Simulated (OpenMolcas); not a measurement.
# SiH2F2 (SMILES F[SiH2]F), step by step, part 3 of 3

OpenMolcas 26.06. Earlier steps stand in the parts before.

### 6 The energy along one coordinate at MC-PDFT[tPBE](2,2)/ANO-RCC-VDZP (DKH2) (run 5)

The input, step5.inp:

```
* F2H2Si MC-PDFT
>>> COPY $CurrDir/step2.RasOrb $Project.RasOrb
>>> ForEach K in (1, 2, 3, 4, 5, 6, 7, 8, 9)

&gateway
 coord = $CurrDir/point$K.xyz
 basis = ANO-RCC-VDZP
 group = NoSym

&seward

&rasscf
 fileorb = $Project.RasOrb
 spin = 1
 nactel = 2 0 0
 inactive = 16
 ras2 = 2
 orblisting = Nothing

&mcpdft
 ksdft = T:PBE
>>> EndDo
```

Command:

```console
$ export MOLCAS_MEM=1860
$ pymolcas step5.inp > step5.log
```

What it wrote:

```text
--- Start Module: gateway ---

                                              &GATEWAY

                       available to each process: 1.9 GB of memory, 1 thread

++    Symmetry information:
      ---------------------

                    Character Table for C1

                             E
                    a        1  x, y, xy, Rz, z, xz, Ry, yz, Rx, I
--

++    Basis set information:
      ----------------------

      Basis set label: F.ANO-RCC...3S2P1D.

      Electronic valence basis set:
      ------------------
      Associated Effective Charge   9.000000 au
      Associated Actual Charge      9.000000 au
      Nuclear Model: Point charge

      Shell  nPrim  nBasis  Cartesian Spherical Contaminant
         s      14       3        X
         p       9       2        X
         d       4       1                 X

      Basis set label: SI.ANO-RCC...4S3P1D.

      Electronic valence basis set:
      ------------------
      Associated Effective Charge  14.000000 au
      Associated Actual Charge     14.000000 au
      Nuclear Model: Point charge

      Shell  nPrim  nBasis  Cartesian Spherical Contaminant
         s      17       4        X
         p      12       3        X
         d       5       1                 X

      Basis set label: F.ANO-RCC...3S2P1D.

      Electronic valence basis set:
      ------------------
      Associated Effective Charge   9.000000 au
      Associated Actual Charge      9.000000 au
      Nuclear Model: Point charge

      Shell  nPrim  nBasis  Cartesian Spherical Contaminant
         s      14       3        X
         p       9       2        X
         d       4       1                 X

      Basis set label: H.ANO-RCC...2S1P.

      Electronic valence basis set:
      ------------------
      Associated Effective Charge   1.000000 au
      Associated Actual Charge      1.000000 au
      Nuclear Model: Point charge

      Shell  nPrim  nBasis  Cartesian Spherical Contaminant
         s       8       2        X
         p       4       1        X
--

++    Molecular structure info:
      -------------------------

                    ************************************************
                    **** Cartesian Coordinates / bohr, angstrom ****
                    ************************************************

     Center  Label                x              y              z                     x              y              z
        1      F1              -2.149667       0.801890       1.714877             -1.137555       0.424342       0.907474
        2      SI2             -0.120498      -0.216181      -0.240630             -0.063765      -0.114398      -0.127336
        3      F3               2.247045      -1.198933       1.310835              1.189085      -0.634448       0.693664
        4      H4              -1.115827      -2.151907      -1.485892             -0.590470      -1.138740      -0.786300
        5      H5               0.696411       1.904508      -1.852869              0.368525       1.007822      -0.980496

                    ***************************************
                    *    InterNuclear Distances / bohr    *
                    ***************************************

               1 F1            2 SI2           3 F3            4 H4            5 H5
    1 F1       0.000000
    2 SI2      2.996332        0.000000
    3 F3       4.847435        2.996349        0.000000
    4 H4       4.476457        2.507666        4.476466        0.000000
    5 H5       4.695183        2.786391        4.695192        4.457956        0.000000

                    *******************************************
                    *    InterNuclear Distances / angstrom    *
                    *******************************************

               1 F1            2 SI2           3 F3            4 H4            5 H5
    1 F1       0.000000
    2 SI2      1.585591        0.000000
    3 F3       2.565152        1.585600        0.000000
    4 H4       2.368839        1.327000        2.368844        0.000000
    5 H5       2.484584        1.474495        2.484589        2.359049        0.000000

                    **************************************
                    *    Valence Bond Angles / degree    *
                    **************************************
                          Atom centers                 Phi
                      1 F1       2 SI2      3 F3       107.98
                      1 F1       2 SI2      4 H4       108.52
                      1 F1       2 SI2      5 H5       108.52
                      3 F3       2 SI2      4 H4       108.52
                      3 F3       2 SI2      5 H5       108.52
                      4 H4       2 SI2      5 H5       114.62
--

            Nuclear Potential Energy            119.49882621 au

--- Stop Module: gateway /rc=_RC_ALL_IS_WELL_ ---

--- Start Module: seward ---

                                              &SEWARD

                       available to each process: 1.9 GB of memory, 1 thread

[... 130 lines left out ...]
      Convergence after 10 iterations
[... 12 lines left out ...]
      conf/sym  11     Coeff  Weight
[... 14 lines left out ...]
      RASSCF energy for state  1                   -489.95852449
[... 42 lines left out ...]
      Dipole Moment (debye):
[... 111 lines left out ...]
      Wave function energy weight                0.00
[... 251 lines left out ...]
      Nuclear repulsion energy =  118.74428053
[... 89 lines left out ...]
      printout of CI-coefficients larger than  0.05 for root  1
[... 9 lines left out ...]
      *                                                    Final results                                                     *
[... 19 lines left out ...]
::    RASSCF root number  1 Total energy:   -489.96976690
[... 85 lines left out ...]
      Spin density orbitals for root   1 are written to the SPDORB.1 file
[... 117 lines left out ...]
      Total MCPDFT energy for state   1                                  -491.00560665
[... 265 lines left out ...]
      Convergence after  8 iterations
[... 12 lines left out ...]
      conf/sym  11     Coeff  Weight
[... 14 lines left out ...]
      RASSCF energy for state  1                   -489.96468625
[... 42 lines left out ...]
      Dipole Moment (debye):
[... 111 lines left out ...]
      Wave function energy weight                0.00
[... 248 lines left out ...]
      Nuclear repulsion energy =  117.29729737
[... 89 lines left out ...]
      printout of CI-coefficients larger than  0.05 for root  1
[... 9 lines left out ...]
      *                                                    Final results                                                     *
[... 19 lines left out ...]
::    RASSCF root number  1 Total energy:   -489.94302804
[... 85 lines left out ...]
      Spin density orbitals for root   1 are written to the SPDORB.1 file
[... 117 lines left out ...]
      Total MCPDFT energy for state   1                                  -490.97943115
[... 265 lines left out ...]
      Convergence after  9 iterations
[... 12 lines left out ...]
      conf/sym  11     Coeff  Weight
[... 14 lines left out ...]
      RASSCF energy for state  1                   -489.90753475
[... 42 lines left out ...]
      Dipole Moment (debye):
[... 109 lines left out ...]
      Wave function energy weight                0.00
[... 248 lines left out ...]
      Nuclear repulsion energy =  115.61208282
[... 89 lines left out ...]
      printout of CI-coefficients larger than  0.05 for root  1
[... 9 lines left out ...]
      *                                                    Final results                                                     *
[... 19 lines left out ...]
::    RASSCF root number  1 Total energy:   -489.86977206
[... 83 lines left out ...]
      Spin density orbitals for root   1 are written to the SPDORB.1 file
[... 117 lines left out ...]
      Total MCPDFT energy for state   1                                  -490.90275366
[... 265 lines left out ...]
      Convergence after  9 iterations
[... 12 lines left out ...]
      conf/sym  11     Coeff  Weight
[... 14 lines left out ...]
      RASSCF energy for state  1                   -489.84211776
[... 42 lines left out ...]
      Dipole Moment (debye):
[... 109 lines left out ...]
      Wave function energy weight                0.00
[... 248 lines left out ...]
      Nuclear repulsion energy =  114.09367674
[... 89 lines left out ...]
      printout of CI-coefficients larger than  0.05 for root  1
[... 9 lines left out ...]
      *                                                    Final results                                                     *
[... 19 lines left out ...]
::    RASSCF root number  1 Total energy:   -489.82798362
[... 83 lines left out ...]
      Spin density orbitals for root   1 are written to the SPDORB.1 file
[... 117 lines left out ...]
      Total MCPDFT energy for state   1                                  -490.85235633
[... 267 lines left out ...]
      Convergence after  7 iterations
[... 12 lines left out ...]
      conf/sym  11     Coeff  Weight
[... 14 lines left out ...]
      RASSCF energy for state  1                   -489.82410611
[... 42 lines left out ...]
      Dipole Moment (debye):
[... 11 lines left out ...]
      LoProp population analysis for root number:  1
      -----------------------------------------------

++    LoProp analysis:
      ----------------

++    Static properties:
      ------------------

      LoProp Charges per center

                   F1       SI2      F3       H4       H5
      Nuclear      9.0000  14.0000   9.0000   1.0000   1.0000
      Electronic  -9.5343 -12.7981  -9.5343  -1.0010  -1.1324

      Total       -0.5343   1.2019  -0.5343  -0.0010  -0.1324
--

      Natural Bond Order analysis for root number:  1

++    Natural Bond Order analysis
      ---------------------------
      Based on LoProp computed density
      -------------------------------------------------------------------------------------
      Atom A       Atom B       Bond Order
      -------------------------------------------------------------------------------------
      NBO located      1.000 non-bonded electrons on atom F1
      NBO located      1.011 non-bonded electrons on atom F1
      NBO located      0.993 non-bonded electrons on atom SI2
      NBO located      1.000 non-bonded electrons on atom SI2
      NBO located      1.000 non-bonded electrons on atom SI2
      NBO located      0.997 non-bonded electrons on atom SI2
      NBO located      0.998 non-bonded electrons on atom SI2
      NBO located      1.000 non-bonded electrons on atom F3
      NBO located      1.004 non-bonded electrons on atom F3
      The remaining    8.765 electrons are to be considered as diffuse
--

--

      Average orbitals are written to the RASORB file
      Natural orbitals for root   1 are written to the RASORB.1 file
      Spin density orbitals for root   1 are written to the SPDORB.1 file

--- Stop Module: rasscf /rc=_RC_ALL_IS_WELL_ ---
--- Module rasscf spent 1 second ---

--- Start Module: mcpdft ---

                                              &MCPDFT

                       available to each process: 1.9 GB of memory, 1 thread

 ###############################################################################
 ###    WARNING: Deprecation warning: KSDF should be replaced                ###
 ###    with FUNC keyword                                                    ###
 ###############################################################################

++    Wave function specifications:
      -----------------------------

      Number of closed shell electrons          32
      Number of electrons in active shells       2
      Max number of holes in RAS1 space          0
      Max nr of electrons in RAS3 space          0
      Number of inactive orbitals               16
      Number of active orbitals                  2
      Number of secondary orbitals              38
      Spin quantum number                      0.0
      State symmetry                             1
      Number of CSFs                             3
      Number of RASSCF root(s) available         1
--

++    Orbital specifications:
      -----------------------

      Symmetry species                           1
                                                 a
      Frozen orbitals                            0
      Inactive orbitals                         16
      Active orbitals                            2
      RAS1 orbitals                              0
      RAS2 orbitals                              2
      RAS3 orbitals                              0
      Secondary orbitals                        38
      Deleted orbitals                           0
      Number of basis functions                 56
--

++    MCPDFT specifications:
      ----------------------

      Cholesky decomposition                     Off
      Type of calculation                        MC-PDFT
      On-Top Functional                          T:PBE
      Exchange scaling factor                    1.00
      Correlation scaling factor                 1.00
      Wave function energy weight                0.00
--

      Numerical integration parameters
      --------------------------------
      Radial quadrature type:                         MHL
      Size of radial grid:                            75
      Lebedev angular grid:                           29
      Angular grid pruned with the crowding factor:  3.00E+00
                                 and fading factor:  6.00E+00
      Screening threshold for integral computation:   1.00E-11
      Radial quadrature accuracy:                     1.00E-25
      Maximum batch size:                             128
      AO values are stored on disk

++    DFT functional specifications:
      ------------------------------
      Using Libxc version: 6.2.2
      Please cite the following reference:
      S. Lehtola, C. Steigemann, M. J.T. Oliveira, and M. A.L. Marques.,  SoftwareX 7, 1–5 (2018) doi:10.1016/j.softx.2017.11.002

      * Perdew, Burke & Ernzerhof
        - J. P. Perdew, K. Burke, and M. Ernzerhof.,  Phys. Rev. Lett. 77, 3865 (1996) doi:10.1103/PhysRevLett.77.3865
        - J. P. Perdew, K. Burke, and M. Ernzerhof.,  Phys. Rev. Lett. 78, 1396 (1997) doi:10.1103/PhysRevLett.78.1396
      * Perdew, Burke & Ernzerhof
        - J. P. Perdew, K. Burke, and M. Ernzerhof.,  Phys. Rev. Lett. 77, 3865 (1996) doi:10.1103/PhysRevLett.77.3865
        - J. P. Perdew, K. Burke, and M. Ernzerhof.,  Phys. Rev. Lett. 78, 1396 (1997) doi:10.1103/PhysRevLett.78.1396
--
   File JOBOLD not found -- use JOBIPH.
      The MO-coefficients are taken from the file:
      JOBIPH
 Reference MC-SCF energies taken from JOBIPH

++    MC-PDFT RESULTS, STATE 0001
      ---------------------------

      MCSCF reference energy                                             -489.82410611

      Integrated total density:                                                 34.000
      Integrated alpha density before functional transformation:                17.000
      Integrated  beta density before functional transformation:                17.000
      Integrated alpha density  after functional transformation:                17.983
      Integrated  beta density  after functional transformation:                16.017
      Integrated alpha tau     before functional transformation:                 0.000
      Integrated  beta tau     before functional transformation:                 0.000
      Integrated alpha tau      after functional transformation:                 0.000
      Integrated  beta tau      after functional transformation:                 0.000
      NOTE:
      Densities after transformation are intermediate quantities
      and should not be interpreted as real spin densities

      Exchange energy scaling factor                                          1.000000
      Correlation energy scaling factor                                       1.000000

      Integrated alpha exchange energy                                      -20.984334
      Integrated beta  exchange energy                                      -20.289328
      Integrated  correlation   energy                                       -1.166506

      Nuclear Repulsion energy                                            113.29635044
      CASSCF contribution energy                                         -448.40808474
      On-top energy                                                       -42.44016828

      Total MCPDFT energy for state   1                                  -490.84825302
--

::    MCPDFT root number  1 Total energy:   -490.84825302

--- Stop Module: mcpdft /rc=_RC_ALL_IS_WELL_ ---

>>> END FOREACH

.##################.
.# Happy landing! #.
.##################.

    Timing: Wall=48.15 User=40.90 System=6.36
```

Wall time 49 s (1 thread of Arm Neoverse V1, shared host); peak memory 0.39 GiB.

The scan, from its lowest point:

```
H4–Si2 (Å)  energy (kJ/mol)
     1.327             29.4
     1.474              0.0
     1.622             12.7
     1.843             68.7
     2.138            163.3
     2.507            270.0
     2.949            355.7
     3.539            402.4
     4.423            413.1
```

### 7 Summary of results

The summary covers parts 1 to 3.

```
                                                         quantity          value
                               run 1, HF/ANO-RCC-MB: total energy  -489.66883 Eh
                              run 1, HF/ANO-RCC-MB: dipole moment         2.18 D
                                run 1, HF/ANO-RCC-MB: HOMO energy      -14.17 eV
                                run 1, HF/ANO-RCC-MB: LUMO energy        6.24 eV
                              run 1, HF/ANO-RCC-MB: HOMO–LUMO gap       20.41 eV
                    run 2, CASSCF(2,2)/ANO-RCC-VDZP: total energy  -489.96977 Eh
  run 2, CASSCF(2,2)/ANO-RCC-VDZP: dipole moment (CASSCF density)         2.04 D
       run 3, CASPT2(2,2)/ANO-RCC-VDZP: lowest energy of the scan  -490.44347 Eh
    run 4, SC-NEVPT2(2,2)/ANO-RCC-VDZP: lowest energy of the scan  -490.43802 Eh
run 5, MC-PDFT[tPBE](2,2)/ANO-RCC-VDZP: lowest energy of the scan  -491.00561 Eh
```

What this shows: Mulliken charges (run 2, CASSCF(2,2)/ANO-RCC-VDZP) run from -0.49 on F1 to +1.20 on Si2; they depend strongly on the basis.
